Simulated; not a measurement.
How well does each level of theory give the static dielectric constant of fluorite CdF2?

Reference value: 8.1 (measured, 300 K, no zero-point or thermal correction; as tabulated in Rakita et al. (2019), arXiv:1907.03971).

**Question.** What do LDA, PBE, PBEsol, r²SCAN give, and how far is each from the reference?

**Answer.** 
| level (code) | value | cell (Å³/atom) | difference (%) |
|---|---|---|---|
| LDA | 7.93 | 12.39 | -2.1 |
| PBE | 9.79 | 13.72 | +21 |
| PBEsol | 8.76 | 13.00 | +8.1 |
| r²SCAN | 7.88 | 13.03 | -2.7 |

Nearest, and too close to rank with a margin of 5.0 % (twice that across the reference) picked here for doubts on the reference and the settings, and for temperature and zero-point motion: LDA (-2.1 %), r²SCAN (-2.7 %), PBEsol (+8.1 %). Farthest off: PBE (+21 %). Within 20 %: LDA, PBEsol, r²SCAN.

The measured value isn't corrected to a static lattice, so vibrations enter the comparison.  Each level is taken at its own relaxed cell. Cutoffs differ between the levels. The program's density-functional and Hartree–Fock values are scalar-relativistic unless marked +SOC, with PAW data made under PBE.

Differences are worked out from the printed values.

The program is a first-principles code.
